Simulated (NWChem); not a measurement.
# SO (sulfur oxide): levels of theory compared

We compute a comparison of 6 runs (UHF/STO-3G, UHF/3-21G, UHF/def2-SVP, UB3LYP/6-31G*, UPBE0/def2-SVP) of SO (sulfur oxide). 

The calculation is run with NWChem 7.3.0.

1 further run of the same task is left out (it didn't finish).

**What is known from experiment.**

Sulphur monoxide is a diatomic radical with a X ³Σ⁻ ground state. The ground-state values below come from millimetre-wave to terahertz rotational spectroscopy of the gas at room temperature, the radical being made in a DC discharge [1]. Their uncertainties are one standard deviation.

The rotational constant B of the ground vibrational level is 21523.55568 ± 0.00026 MHz for ³²S¹⁶O, 21102.73094 ± 0.00043 MHz for ³⁴S¹⁶O, 20677.80826 ± 0.00076 MHz for ³²S¹⁷O and 19929.27860 ± 0.00042 MHz for ³²S¹⁸O [1]. Zero-point vibration places B for the main species roughly 0.4% below the equilibrium constant, a difference far larger than the experimental error.

The electron spin-spin constant λ, equal to half the zero-field splitting parameter D, is 158254.386 ± 0.008 MHz (about 5.3 cm⁻¹) in ³²S¹⁶O and 158236.11 ± 0.04 MHz in ³²S¹⁸O [1]. For ¹⁷O in ³²S¹⁷O, the hyperfine structure gives a Fermi contact constant b_F of −39.784 ± 0.017 MHz, a dipolar constant c of 95.359 ± 0.030 MHz and a quadrupole coupling eQq of −3.737 ± 0.078 MHz [1].

Excited states of ³²S¹⁶O were measured by Fourier-transform ultraviolet absorption in a microwave discharge seeded with SO₂ [2]. The term energies of single vibrational levels, counted from the minimum of the ground-state potential, are 39491.262 ± 0.027 cm⁻¹ for A ³Π (v=2), 44954.26 ± 0.16 cm⁻¹ for B ³Σ⁻ (v=5) and 45420.583 ± 0.079 cm⁻¹ for C ³Π (v=1) [2]. They are therefore neither equilibrium term energies nor transition energies from the lowest level. The rotational constants of the same levels are 0.56824 ± 0.00010, 0.4738 ± 0.0005 and 0.56302 ± 0.00024 cm⁻¹ respectively [2].

The spin-orbit constant is 155.416 ± 0.016 cm⁻¹ in A (v=2) and −181.858 ± 0.092 cm⁻¹ in C (v=1), while λ is 3.051 ± 0.012 cm⁻¹ in B (v=8) [2]. The constants given for the B and C levels are deperturbed: the effect of interactions between levels has been removed through a model [2].

Morse potentials give equilibrium bond lengths of 1.77526 ± 0.00005 Å for the B state, valid up to v=14, and 1.65708 ± 0.00006 Å for the C state, valid up to v=4 [2]. Both lengths depend on the assumed form of the curve.

A further absorption band has been tentatively assigned to a ¹Π upper state. Under that assumption the state has an equilibrium term energy of 55397 ± 5 cm⁻¹, a harmonic wavenumber of 1321 ± 5 cm⁻¹ and an equilibrium rotational constant of 0.766 ± 0.010 cm⁻¹ [2]. These three constants stand or fall with the assignment.

Sources

[1] "Rare isotopic species of sulphur monoxide: the rotational spectrum in the THz region" (2015, arXiv:1509.06566)
[2] "Ultraviolet photoabsorption in the $B\,{}^3{\Sigma}^- - X\,{}^3{\Sigma}^-$ and $C\,{}^3{\Pi} - X\,{}^3{\Sigma}^-$ band systems of SO sulphur isotopologues" (2023, arXiv:2301.05230)

This is context; the session makes no direct comparison.

## 1. The molecule

The species is SO (2 atoms), meant as a triplet with charge 0. SMILES: `O=S`. The bond length is the measured one.

Bond lengths: O1–S2 1.481 Å.

## 2. Energy and forces at UHF/STO-3G (run 1)

The input, calc.nw:

```
start calc
title "sulfur oxide"
memory 2200 mb
geometry noautosym nocenter noautoz
 O     0.000000    0.000000    0.000000
 S     0.000000    0.000000    1.481087
end
basis "ao basis" spherical bse
 * library STO-3G
end
scf
 triplet
 uhf
 thresh 1e-08
 maxiter 80
 print low
end
task scf gradient
```

On the command line:

```
$ nwchem calc.nw > calc.out
```

Standard output:

```text
[...]
  functions       =    14
[...]
  wavefunction    = UHF
[...]
         Total SCF energy =   -466.955664958452
      One electron energy =   -740.637434587808
      Two electron energy =    227.948677736739
 Nuclear repulsion energy =     45.733091892618
                       Sz =      1.0000
                 Sz(Sz+1) =      2.0000
                      S^2 =      2.0045
[...]
                         UHF ENERGY GRADIENTS
    atom               coordinates                        gradient
                 x          y          z           x          y          z
   1 O       0.000000   0.000000   0.000000   -0.000000   0.000000   0.083276
   2 S       0.000000   0.000000   2.798849    0.000000  -0.000000  -0.083276
 Task  times  cpu:        0.2s     wall:        0.2s
 Total times  cpu:        0.2s     wall:        0.2s
```

It took 0.72 s on 1 thread of Intel Xeon 6975P-C (Granite Rapids), shared host; peak memory 0.097 GiB.

## 3. Energy and forces at UHF/3-21G (run 2)

The input, test.nw:

```
start test
title "OS hf"
memory total 2200 mb
geometry units atomic noautosym nocenter noautoz
  O      0.00000000     0.00000000     0.00000000
  S      0.00000000     0.00000000     2.79884880
end
basis "ao basis" spherical bse
  * library 3-21G
end
scf
  triplet
  uhf
  thresh 1e-08
  maxiter 80
end
task scf gradient
```

On the command line:

```
$ nwchem test.nw > test.out
```

Standard output:

```text
[...]
  functions       =    22
[...]
  wavefunction    = UHF
[...]
         Total SCF energy =   -469.939460155366
      One electron energy =   -740.425895415461
      Two electron energy =    224.753346713118
 Nuclear repulsion energy =     45.733088546977
                       Sz =      1.0000
                 Sz(Sz+1) =      2.0000
                      S^2 =      2.0177
[...]
                         UHF ENERGY GRADIENTS
    atom               coordinates                        gradient
                 x          y          z           x          y          z
   1 O       0.000000   0.000000   0.000000   -0.000000  -0.000000   0.117738
   2 S       0.000000   0.000000   2.798849    0.000000   0.000000  -0.117738
[...]
```

Run time: 0.86 s. Hardware: 1 thread of Intel Xeon 6975P-C (Granite Rapids), shared host; peak memory 0.099 GiB.

Run 3 isn't shown in full; the table further down has it.

## 4. Energy and gradient at UB3LYP/6-31G(d) (spherical functions) (run 4)

The input, os.nw:

```
start os
memory total 2200 mb

geometry units angstroms noautosym nocenter noautoz
 O     0.000000    0.000000    0.000000
 S     0.000000    0.000000    1.481087
end

basis spherical bse
 O library 6-31G*
 S library 6-31G*
end

dft
 xc b3lyp
 mult 3
 grid xfine
 convergence energy 1e-08
 iterations 100
 mulliken
 print low
end

task dft gradient
```

On the command line:

```
$ nwchem os.nw > os.out
```

Standard output:

```text
[...]
 d= 0,ls=0.0,diis     1   -473.2878917348 -5.19D+02  1.69D-02  1.03D-01     0.4
[...]
 d= 0,ls=0.0,diis     8   -473.3468908552 -9.91D-10  2.69D-06  2.47D-08     2.3
[...]
         Total DFT energy =     -473.346890855238
      One electron energy =     -743.699278220801
           Coulomb energy =      258.884986277083
    Exchange-Corr. energy =      -34.265690804138
 Nuclear repulsion energy =       45.733091892618
[...]
      Total Density - Mulliken Population Analysis
     ---------------------------------------------
    Atom       Charge   Shell Charges
 -----------   ------   -------------------------------------------------------
    1 O    8     8.36   2.00  0.96  2.79  0.96  1.62  0.03
    2 S   16    15.64   2.00  2.00  5.97  1.41  2.76  0.50  0.88  0.13
[...]
      <S2> =      2.0061 (Exact =     2.0000)
                         DFT ENERGY GRADIENTS
    atom               coordinates                        gradient
                 x          y          z           x          y          z
   1 O       0.000000   0.000000   0.000000    0.000000  -0.000000   0.039100
   2 S       0.000000   0.000000   2.798849   -0.000000   0.000000  -0.039100
 Task  times  cpu:        2.8s     wall:        2.8s
 Total times  cpu:        2.8s     wall:        2.8s
```

Run time: 3.6 s. Hardware: 1 thread of Intel Xeon 6975P-C (Granite Rapids), shared host; peak memory 0.11 GiB.

Run 5 isn't shown in full; the table further down has it.

## 5. Energy and forces at UB3LYP/6-31G(d) (Cartesian functions) (run 6)

The input, os.nw:

```
start os
memory 2200 mb

geometry units angstrom noautosym nocenter noautoz
O      0.000000     0.000000     0.000000
S      0.000000     0.000000     1.481087
end

basis
* library 6-31G*
end

dft
xc b3lyp
mult 3
grid xfine
convergence energy 1e-08
iterations 100
mulliken
end

task dft gradient
```

On the command line:

```
$ nwchem os.nw > os.out
```

Standard output:

```text
[...]
          Wavefunction type:  spin polarized.
          No. of atoms     :     2
          No. of electrons :    24
[...]
          Charge           :     0
          Spin multiplicity:     3
[...]
          AO basis - number of functions:    34
[...]
              XC Information
              --------------
                         B3LYP Method XC Potential
                     Hartree-Fock (Exact) Exchange  0.200
                        Slater Exchange Functional  0.800 local
                    Becke 1988 Exchange Functional  0.720 non-local
              Lee-Yang-Parr Correlation Functional  0.810
                  VWN I RPA Correlation Functional  0.190 local
[...]
 d= 0,ls=0.0,diis     1   -473.2906873478 -5.19D+02  1.83D-02  1.26D-01     0.4
[...]
 d= 0,ls=0.0,diis     9   -473.3511739823 -2.05D-09  3.19D-06  2.82D-08     2.6
[...]
         Total DFT energy =     -473.351173982255
      One electron energy =     -743.639171608409
           Coulomb energy =      258.796931395217
    Exchange-Corr. energy =      -34.242025661681
 Nuclear repulsion energy =       45.733091892618
[...]
      Total Density - Mulliken Population Analysis
     ---------------------------------------------
    Atom       Charge   Shell Charges
 -----------   ------   -------------------------------------------------------
    1 O    8     8.35   1.99  0.95  2.79  0.98  1.61  0.02
    2 S   16    15.65   2.00  1.99  5.97  1.48  2.76  0.50  0.88  0.07
[...]
      <S2> =      2.0062 (Exact =     2.0000)
[...]
  wavefunction    = open shell
                         DFT ENERGY GRADIENTS
    atom               coordinates                        gradient
                 x          y          z           x          y          z
   1 O       0.000000   0.000000   0.000000   -0.000000  -0.000000   0.039258
   2 S       0.000000   0.000000   2.798849    0.000000   0.000000  -0.039258
[...]
```

Wall time 3.9 s (1 thread of Intel Xeon 6975P-C (Granite Rapids), shared host); peak memory 0.11 GiB.

## 6. The series

```csv
run,level,iteration cap,module,energy (Eh),⟨S²⟩,largest force (eV/Å),wall time
1,UHF/STO-3G,80,scf,-466.955665,2.005,4.282,0.72 s
2,UHF/3-21G,80,scf,-469.939460,2.018,6.054,0.86 s
3,UHF/def2-SVP,80,scf,-472.154508,2.036,1.233,2 s
4,UB3LYP/6-31G* (spherical functions),100,dft,-473.346891,2.006,2.011,3.6 s
5,UPBE0/def2-SVP,100,dft,-472.950234,2.007,1.214,2.9 s
6,UB3LYP/6-31G* (Cartesian functions),100,dft,-473.351174,2.006,2.019,3.9 s
```

## 7. What came out

```
                                 quantity          value
                      run 6: total energy  -473.35117 Eh
                     run 6: dipole moment         1.50 D
run 6: HOMO energy (highest over α and β)       -7.03 eV
 run 6: LUMO energy (lowest over α and β)       -3.27 eV
                              run 6: ⟨S²⟩          2.006
          run 6: largest force on an atom     2.019 eV/Å
```

**Reading.** Over runs 2, 3, 5, 6 the dipole moment (its size) runs from 1.39 D (UHF/3-21G) to 2.05 D (UHF/def2-SVP). Totals of different functionals can't be ranked against each other. In run 1 the basis is minimal, so the values are rough. All runs together took 14 s, the longest 3.9 s.
